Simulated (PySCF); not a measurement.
# HNO (nitroxyl) at M06-2X/def2-TZVPPD

What is the energy change on altering one bond length of HNO (nitroxyl) at M06-2X/def2-TZVPPD? Input form: a Python script.

The calculation is run with PySCF 2.14.0.

2 further runs of the same task are left out: 2 set aside as unsound or not needed.

**What was measured.**

NIST CCCBDB quotes, for the gas: dipole moment 1.67 D.

The runs below are set against these values where they give the same quantity.

**1. The structure to begin with**

The species is HNO (3 atoms), meant as a singlet with charge 0. SMILES: `N=O`. The shape is that of a PBE0-D4/def2-TZVP optimisation.

Bond lengths: N1–O2 1.190 Å, N1–H3 1.063 Å. Angles: O2–N1–H3 108.9°.

**2. The energy at M06-2X/def2-TZVPPD**

The input, input.py:

```python
from pyscf import gto, dft

molecule = gto.Mole()
molecule.atom = [
    ('N', (-0.283700, 0.312790, -0.117160)),
    ('O', (0.755300, 0.397200, 0.456500)),
    ('H', (-0.471600, -0.709980, -0.339350)),
]
molecule.basis = 'def2-tzvppd'
molecule.charge = 0
molecule.verbose = 4
molecule.max_memory = 1860
molecule.build()

mf = dft.RKS(molecule)
mf.xc = 'm06-2x'
mf.conv_tol = 1e-10
mf.grids.level = 5
mf.kernel()
if not mf.converged:
    mf = mf.newton().run(mf.mo_coeff, mf.mo_occ)

energy = mf.e_tot
print(f'total energy: {energy:.8f} hartree')
```

On the command line:

```console
$ OMP_NUM_THREADS=1 python input.py
```

The log of the run:

```text
PySCF version 2.14.0

[INPUT] num. atoms = 3
[INPUT] num. electrons = 16
[INPUT] charge = 0
[INPUT] spin (= nelec alpha-beta = 2S) = 0
[INPUT] symmetry False subgroup None
[INPUT] Mole.unit = angstrom
[INPUT] Symbol           X                Y                Z      unit          X                Y                Z       unit  Magmom
[INPUT]  1 N     -0.283700000000   0.312790000000  -0.117160000000 AA   -0.536115301539   0.591087434503  -0.221400312754 Bohr   0.0
[INPUT]  2 O      0.755300000000   0.397200000000   0.456500000000 AA    1.427310141884   0.750599216677   0.862659975864 Bohr   0.0
[INPUT]  3 H     -0.471600000000  -0.709980000000  -0.339350000000 AA   -0.891194840345  -1.341667753919  -0.641278560371 Bohr   0.0

nuclear repulsion = 30.6971917247186
number of shells = 34
number of NR pGTOs = 126
number of NR cGTOs = 94
basis = def2-tzvppd
ecp = {}

[... 54 lines left out ...]
converged SCF energy = -130.475784562728
total energy: -130.47578456 hartree
```

It took 15 s on 1 thread of Arm Neoverse V1, shared host; peak memory 0.51 GiB.

**3. The distorted shape**

The input, run.py:

```python
from pyscf import gto, dft

system = gto.M(
    atom='''
N       -0.227324       0.619652      -0.050496
O        0.811676       0.704062       0.523164
H       -0.471600      -0.709980      -0.339350
''',
    basis='def2-tzvppd',
    max_memory=1860,
    verbose=3,
)

myscf = dft.RKS(system)
myscf.xc = 'm06-2x'
myscf.grids.level = 5
myscf.conv_tol = 1e-10
myscf.kernel()
if not myscf.converged:
    myscf = myscf.newton().run(myscf.mo_coeff, myscf.mo_occ)

etot = myscf.e_tot
print('E = %.10f Eh' % etot)
```

On the command line:

```console
$ OMP_NUM_THREADS=1 python run.py
```

The log of the run:

```text
converged SCF energy = -130.445063084881
E = -130.4450630849 Eh
```

It took 15 s on 1 thread of Arm Neoverse V1, shared host; peak memory 0.51 GiB.

**4. Outcome**

Level: M06-2X/def2-TZVPPD.

```
                                                         quantity          value
                                        first shape: total energy  -130.47578 Eh
                                       first shape: dipole moment         1.68 D
                                         first shape: HOMO energy       -8.80 eV
                                         first shape: LUMO energy       -1.40 eV
                                       first shape: HOMO–LUMO gap        7.40 eV
                                    distorted shape: total energy  -130.44506 Eh
                                   distorted shape: dipole moment         0.95 D
                                     distorted shape: HOMO energy       -8.64 eV
                                     distorted shape: LUMO energy       -1.56 eV
                                   distorted shape: HOMO–LUMO gap        7.09 eV
energy change with the N1–H3 bond stretched from 1.063 to 1.382 Å       0.836 eV
```

With the N1–H3 bond stretched from 1.063 to 1.382 Å the energy rises by 0.84 eV (80.7 kJ/mol). The first shape isn't relaxed at this level, so the change isn't measured from a minimum. Mulliken charges (first shape) run from -0.24 on O2 to +0.19 on H3; in a basis this large or diffuse they mean little. Experiment gives 1.67 D for the dipole moment (NIST CCCBDB), so the computed value is 0.01 D (0.8 %) too high. Mulliken charges (distorted shape) run from -0.22 on O2 to +0.13 on H3; in a basis this large or diffuse they mean little.
